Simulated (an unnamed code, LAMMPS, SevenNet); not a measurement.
Ladder of methods for the vacancy formation energy of fcc Cu

Reference value: 1.35 ± 0.07 eV (measured, midpoint of the printed range, monovacancy, sources range from 1.05 to 1.35; as tabulated in Mehl and Papaconstantopoulos (1996), arXiv:mtrl-th/9602003).

### Question
What do EAM Cu_u6.eam, MEAM library.meam-Cu, SevenNet-0, SevenNet-l3i5, PBE, r²SCAN give, and how far is each from the reference?

### Answer

```json
[
 {"level (code)": "EAM Cu_u6.eam (LAMMPS)", "value (eV)": "1.33", "difference (eV)": "-0.020"},
 {"level (code)": "MEAM library.meam-Cu (LAMMPS)", "value (eV)": "1.10", "difference (eV)": "-0.25"},
 {"level (code)": "SevenNet-0 (SevenNet)", "value (eV)": "0.92", "difference (eV)": "-0.43"},
 {"level (code)": "SevenNet-l3i5 (SevenNet)", "value (eV)": "1.01", "difference (eV)": "-0.34"},
 {"level (code)": "PBE (unnamed code)", "value (eV)": "1.09", "difference (eV)": "-0.26"},
 {"level (code)": "r²SCAN (unnamed code)", "value (eV)": "1.18", "difference (eV)": "-0.17"}
]
```

Leaving aside EAM Cu_u6.eam, MEAM library.meam-Cu, which can be fitted to such values or carry a doubt: With a margin of 0.30 eV (twice that across the reference) picked here for doubts on the reference and the settings, and for temperature and zero-point motion, these levels can't be ranked.

Sites in the supercell: EAM Cu_u6.eam 256, MEAM library.meam-Cu 256, SevenNet-0 108, SevenNet-l3i5 108, PBE 256, r²SCAN 256. Each level is taken at its own relaxed cell. The unnamed code's density-functional and Hartree–Fock values are scalar-relativistic unless marked +SOC, with PAW data made under PBE.

Empirical potentials (EAM Cu_u6.eam, MEAM library.meam-Cu) are fitted to chosen data, which need not cover the solid at hand: agreement can be built in, and what lay outside the fit can be far off. Machine-learned potentials (SevenNet-0, SevenNet-l3i5) are trained on DFT data, which may include these solids.

Differences are worked out from the printed values.

The unnamed code is a first-principles code.
